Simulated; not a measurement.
Re (hcp (Mg type)): measured values beside static-lattice DFT from the program (plane waves, PAW), each functional on its own relaxed cell.

Basis and source of the measured values:
- V: static lattice; 0 K; as given in K. Lejaeghere, V. Van Speybroeck, G. Van Oost et al., Critical reviews in solid state and materials sciences (2013), arXiv:1204.2733
- B₀: static lattice; 0 K; zero-point energy and finite temperature contributions removed; as given in Vázquez-Parga, Fernández-Martínez, Viñes, J. Chem. Theory Comput. (2023), doi:10.1021/acs.jctc.3c00612
- C11, C12, C13, C33, C44: temperature not stated; as given in Michael J. Mehl, Dimitrios A. Papaconstantopoulos, Physical review. B, Condensed matter (1996), arXiv:mtrl-th/9602003

```json
[
 {"quantity": "V (Å³/atom)", "measured": "14.62", "LDA": "?"},
 {"quantity": "B₀ (GPa)", "measured": "369", "LDA": "?"},
 {"quantity": "C11 (GPa)", "measured": "616", "LDA": "?"},
 {"quantity": "C12 (GPa)", "measured": "273", "LDA": "?"},
 {"quantity": "C13 (GPa)", "measured": "206", "LDA": "?"},
 {"quantity": "C33 (GPa)", "measured": "683", "LDA": "?"},
 {"quantity": "C44 (GPa)", "measured": "161", "LDA": "?"}
]
```

**Question.** Fill in the missing entries.

**Answer.** 
- V (Å³/atom), LDA: 14.33
- B₀ (GPa), LDA: 404
- C11 (GPa), LDA: 664
- C12 (GPa), LDA: 298
- C13 (GPa), LDA: 249
- C33 (GPa), LDA: 723
- C44 (GPa), LDA: 179

Errors where the measurement is reduced to the static lattice: V: LDA -1.9 %; B₀: LDA 9.6 %.

Where the basis is not the static lattice, differences also hold thermal and zero-point effects, which the calculations leave out.

The cell was relaxed under the symmetry of its start. Rows with no word on spin ran without spin polarisation. Spin–orbit coupling is left out wherever it is not named.

Potentials: the earlier of the program's two PAW sets. The files were generated under PBE; for other functionals the program regenerates the frozen cores, and for LDA and PBEsol the local potential too.

The program is a plane-wave DFT code.
